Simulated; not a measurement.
# NH3+ (doublet): correlated methods under varied settings at a displaced geometry (v1)

What do other methods and options give for NH3+ (doublet) at this geometry, and how long do they take?

Method: the settings change from run to run; program: unnamed code, Gaussian basis.

11 further runs of the same task are left out: 2 that didn't finish, 9 set aside as unsound or not needed.

## 1. What is computed

The geometry is a PBE0/def2-TZVP stationary point (not a proven minimum) with its atoms shifted at random (size 0.040 Å).

4 atoms, charge 1, spin multiplicity 2.

Atoms are counted from 1 here; the program's logs count them from 0.

Bond lengths: N1–H2 1.023 Å, N1–H3 1.041 Å, N1–H4 1.069 Å. Angles: H2–N1–H3 117.4°, H2–N1–H4 121.2°, H3–N1–H4 121.2°.

## 2. NEVPT2(3,3)/cc-pVDZ

in.yaml reads:

```yaml
crystal:
  periodic: [false, false, false]
  atoms:
    - {symbol: N, position_ang: [0.000553, -0.000437, 0.005260]}
    - {symbol: H, position_ang: [1.023741, -0.002824, -0.005963]}
    - {symbol: H, position_ang: [-0.476239, 0.922677, -0.051268]}
    - {symbol: H, position_ang: [-0.555191, -0.913784, -0.015871]}
basis:
  gaussian: {orbitals: cc-pVDZ, fitting: {mean_field: def2-universal-jkfit}}
total_charge: 1
magnetization: {spin_polarized: false, initial_magnetization: 1}
correlation: {method: sc_nevpt2, electrons: outside_noble_gas, active_space: {window: {electrons: 3, orbitals: 3}}}
```

Command:

```bash
$ dft run in.yaml --threads 1 --pin off --events-out ev --progress --plain --max-ram 2393MiB
```

The log of the run:

```text
Functional definition: HF
  name "HF"
  cite "Fock, Z. Phys. 61, 126 (1930) doi:10.1007/BF01340294"
  parent pbe
  exchange = exact_x
  correlation = 0
131 factors; integrals over basis functions are off by at most 2.3e-1 eV
mean field evaluation 1: about -1518.8303 eV, gradient 2.8e1 eV
mean field evaluation 2: about -1520.2297 eV, gradient 1.1e1 eV
mean field evaluation 4: about -1520.5054 eV, gradient 1.2e-1 eV
mean field -1520.50552418 eV, -55.8775473778 hartree, gradient 1.0e-6 eV, S^2 0.750000; 0 other end points of the search recorded, 0 dependent functions left out
reference -1520.50552418 eV, -55.8775473778 hartree; 5, 4 occupied and 24, 25 virtual orbitals, 131 factors
state -1521.05216282 eV, -55.8976359773 hartree
state -1521.05216282 eV, -55.8976359773 hartree; corrected -1524.58399457 eV, -56.0274284005 hartree
Total energy: -1524.58399457 eV, -56.0274284005 hartree
```

It took 0.33 s on 1 thread of Intel Xeon Platinum 8259CL at 2.50GHz, shared host.

From the report: 9 determinants; active occupations 1.98, 1.00, 0.02.

## 3. HF/6-31G*

in.yaml reads:

```yaml
crystal:
  periodic: [false, false, false]
  atoms:
    - {symbol: N, position_ang: [0.000553, -0.000437, 0.005260]}
    - {symbol: H, position_ang: [1.023741, -0.002824, -0.005963]}
    - {symbol: H, position_ang: [-0.476239, 0.922677, -0.051268]}
    - {symbol: H, position_ang: [-0.555191, -0.913784, -0.015871]}
basis:
  gaussian: {orbitals: "6-31G*"}
total_charge: 1
magnetization: {spin_polarized: true, initial_magnetization: 1}
hamiltonian: {xc: hf}
output: {orbitals: {seedname: orbitals}}
```

The command is unchanged.

The log of the run:

```text
Functional definition: HF
  name "HF"
  cite "Fock, Z. Phys. 61, 126 (1930) doi:10.1007/BF01340294"
  parent pbe
  exchange = exact_x
  correlation = 0
232 factors; integrals over basis functions are off by at most 8.2e-4 eV
mean field evaluation 1: about -1518.5575 eV, gradient 2.1e1 eV
mean field evaluation 2: about -1518.5566 eV, gradient 2.1e1 eV
mean field evaluation 4: about -1520.2773 eV, gradient 1.2e0 eV
mean field evaluation 8: about -1520.2915 eV, gradient 3.5e-3 eV
mean field -1520.29150093 eV, -55.8696821686 hartree, gradient 1.8e-5 eV, S^2 0.761758; 0 other end points of the search recorded, 0 dependent functions left out
reference -1520.29150093 eV, -55.8696821686 hartree; 5, 4 occupied and 16, 17 virtual orbitals, 232 factors
Total energy: -1520.29150093 eV, -55.8696821686 hartree
```

Wall time 0.12 s (1 thread of Intel Xeon Platinum 8259CL at 2.50GHz, shared host).

From the report: ⟨S²⟩ of the determinant 0.762 (pure doublet: 0.75).

## 4. CCSD(T) on ROHF/6-31++G**

in.yaml, as its differences from that of step 3:

```diff
@@ -8,6 +8,6 @@
 basis:
-  gaussian: {orbitals: "6-31G*"}
+  gaussian: {orbitals: "6-31++G**"}
 total_charge: 1
-magnetization: {spin_polarized: true, initial_magnetization: 1}
-hamiltonian: {xc: hf}
-output: {orbitals: {seedname: orbitals}}
+magnetization: {spin_polarized: false, initial_magnetization: 1}
+correlation: {method: ccsd_t, electrons: valence}
+output: {forces: true}
```

Same command.

The log of the run, cut to the lines that bear on the results:

```text
Functional definition: HF
  name "HF"
  cite "Fock, Z. Phys. 61, 126 (1930) doi:10.1007/BF01340294"
  parent pbe
[...]
346 factors; integrals over basis functions are off by at most 1.6e-3 eV
[...]
mean field -1520.48240317 eV, -55.8766976965 hartree, gradient 9.9e-7 eV, S^2 0.750000; 0 other end points of the search recorded, 0 dependent functions left out
1 core orbitals not correlated: weight in the atoms' cores, before any rotation towards them, 1.000 or more for the frozen orbitals, at most 0.000 for the correlated occupied ones
reference -1520.48240317 eV, -55.8766976965 hartree; 4, 3 occupied and 32, 33 virtual orbitals, 346 factors
second order -4.02015879 eV of doubles, -0.08177733 eV of singles
cycle   1  -4.50693064 eV  change   -4.0e-1 eV  update   3.5e-2
[...]
cycle   9  -4.65106171 eV  change   -9.3e-7 eV  update   2.4e-6
perturbative correction -0.07000690 eV, -0.0025727060 hartree
[...]
Total energy: -1525.20347178 eV, -56.0501937678 hartree
Atom 0 at     0.000553    -0.000437     0.005260 Å, force    -1.062819    -0.598454    -0.268055 eV/Å
Atom 1 at     1.023741    -0.002824    -0.005963 Å, force     0.067389    -0.201294     0.072928 eV/Å
Atom 2 at    -0.476239     0.922677    -0.051268 Å, force     0.112127    -0.671296     0.102106 eV/Å
Atom 3 at    -0.555191    -0.913784    -0.015871 Å, force     0.883303     1.471044     0.093020 eV/Å
Dipole moment:    -0.007537    -0.003926    -0.020921 e Å
```

Run time: 1.9 s. Hardware: 1 thread of Intel Xeon Platinum 8259CL at 2.50GHz, shared host.

From the report: correlation -4.7211 eV; T1 0.014; largest double amplitude 0.02.

## 5. CCSDT(Q)/6-31G*

in.yaml, as its differences from that of step 4:

```diff
@@ -8,6 +8,6 @@
 basis:
-  gaussian: {orbitals: "6-31++G**"}
+  gaussian: {orbitals: "6-31G*"}
 total_charge: 1
-magnetization: {spin_polarized: false, initial_magnetization: 1}
-correlation: {method: ccsd_t, electrons: valence}
-output: {forces: true}
+magnetization: {spin_polarized: true, initial_magnetization: 1}
+hamiltonian: {xc: {name: r2SCAN}}
+correlation: {method: ccsdt_q, electrons: all}
```

Same command.

The log of the run, cut to the lines that bear on the results:

```text
Functional definition: r2SCAN
  name "r2SCAN"
  cite "Furness, Kaplan, Ning, Perdew & Sun, J. Phys. Chem. Lett. 11, 8208 (2020) doi:10.1021/acs.jpclett.0c02405"
  cite "Furness, Kaplan, Ning, Perdew & Sun, J. Phys. Chem. Lett. 11, 9248 (2020) doi:10.1021/acs.jpclett.0c03077"
  parent r2scan
[...]
381 factors; integrals over basis functions are off by at most 2.1e-7 eV
[...]
mean field -1527.89755124 eV, -56.1491993620 hartree, gradient 6.9e-6 eV, S^2 0.755710; 0 other end points of the search recorded, 0 dependent functions left out
reference -1520.21510105 eV, -55.8668745247 hartree; 5, 4 occupied and 16, 17 virtual orbitals, 381 factors
second order -3.74014513 eV of doubles, -0.06473208 eV of singles
cycle   1  -4.16132102 eV  change   -3.6e-1 eV  update   3.7e-2
[...]
cycle  13  -4.35819293 eV  change    4.1e-7 eV  update   1.3e-7
perturbative correction -0.00580101 eV, -0.0002131831 hartree
Total energy: -1524.57909498 eV, -56.0272483438 hartree
```

Wall time 3 s (1 thread of Intel Xeon Platinum 8259CL at 2.50GHz, shared host).

From the report: ⟨S²⟩ of the determinant 0.756 (pure doublet: 0.75); correlation -4.3640 eV; T1 0.005; largest double amplitude 0.04. The orbitals are Kohn-Sham ones, so correlation energy and T1 don't compare with those on Hartree-Fock orbitals.

## 6. CCSDT/6-31G*

in.yaml, as its differences from that of step 5:

```diff
@@ -11,3 +11,5 @@
 magnetization: {spin_polarized: true, initial_magnetization: 1}
-hamiltonian: {xc: {name: r2SCAN}}
-correlation: {method: ccsdt_q, electrons: all}
+hamiltonian: {xc: {name: B3LYP}}
+correlation: {method: ccsdt, electrons: valence}
+scf: {omitted_lower_state_checks: [cluster_reference]}
+output: {forces: true}
```

Launched as before.

The log of the run, cut to the lines that bear on the results:

```text
Functional definition: B3LYP
  name "B3LYP"
  cite "Stephens, Devlin, Chabalowski & Frisch, J. Phys. Chem. 98, 11623 (1994) doi:10.1021/j100096a001"
  cite "Becke, Phys. Rev. A 38, 3098 (1988) doi:10.1103/PhysRevA.38.3098"
  cite "Lee, Yang & Parr, Phys. Rev. B 37, 785 (1988) doi:10.1103/PhysRevB.37.785"
  cite "Vosko, Wilk & Nusair, Can. J. Phys. 58, 1200 (1980) doi:10.1139/p80-159"
[...]
381 factors; integrals over basis functions are off by at most 2.1e-7 eV
[...]
mean field -1528.81238074 eV, -56.1828187261 hartree, gradient 7.8e-6 eV, S^2 0.753803; 0 other end points of the search recorded, 0 dependent functions left out
1 core orbitals not correlated: weight in the atoms' cores, before any rotation towards them, 1.000 or more for the frozen orbitals, at most 0.000 for the correlated occupied ones
reference -1520.18269994 eV, -55.8656838061 hartree; 4, 3 occupied and 16, 17 virtual orbitals, 381 factors
second order -3.67300013 eV of doubles, -0.07192138 eV of singles
cycle   1  -4.09811957 eV  change   -3.6e-1 eV  update   3.7e-2
[...]
cycle  13  -4.29170958 eV  change    3.0e-7 eV  update   1.1e-7
[...]
Total energy: -1524.47440953 eV, -56.0234012243 hartree
Atom 0 at     0.000553    -0.000437     0.005260 Å, force    -1.076379    -0.610442    -0.251474 eV/Å
Atom 1 at     1.023741    -0.002824    -0.005963 Å, force     0.311152    -0.203187     0.071502 eV/Å
Atom 2 at    -0.476239     0.922677    -0.051268 Å, force     0.001772    -0.460262     0.090351 eV/Å
Atom 3 at    -0.555191    -0.913784    -0.015871 Å, force     0.763455     1.273891     0.089621 eV/Å
Dipole moment:    -0.007312    -0.003501    -0.022365 e Å
Checks for a lower state left out: cluster_reference
```

Run time: 4.2 s. Hardware: 1 thread of Intel Xeon Platinum 8259CL at 2.50GHz, shared host.

From the report: ⟨S²⟩ of the determinant 0.754 (pure doublet: 0.75); correlation -4.2917 eV; T1 0.007; largest double amplitude 0.04. The orbitals are Kohn-Sham ones, so correlation energy and T1 don't compare with those on Hartree-Fock orbitals.

## 7. The runs in one table

| level | correlated | functions | energy (eV) | time |
| --- | --- | --- | --- | --- |
| NEVPT2(3,3)/cc-pVDZ | outside noble gas | 29 | -1524.5840 | 0.33 s |
| HF/6-31G* |  | 21 | -1520.2915 | 0.12 s |
| CCSD(T) on ROHF/6-31++G** | valence | 37 | -1525.2035 | 1.9 s |
| CCSDT(Q)/6-31G* (on r2SCAN orbitals) | all | 21 | -1524.5791 | 3 s |
| CCSDT/6-31G* (on B3LYP orbitals) | valence | 21 | -1524.4744 | 4.2 s |

## 8. What came out

| quantity | value |
| --- | --- |
| runs | 5 |
| quickest | HF/6-31G*, 0.12 s |
| slowest | CCSDT/6-31G* (on B3LYP orbitals), 4.2 s |

In words: Total energies in different bases, with other cores or another treatment of relativity can't be set against each other. CCSDT/6-31G* (on B3LYP orbitals) took 35 times as long as HF/6-31G*; the jobs differ in more than the method.
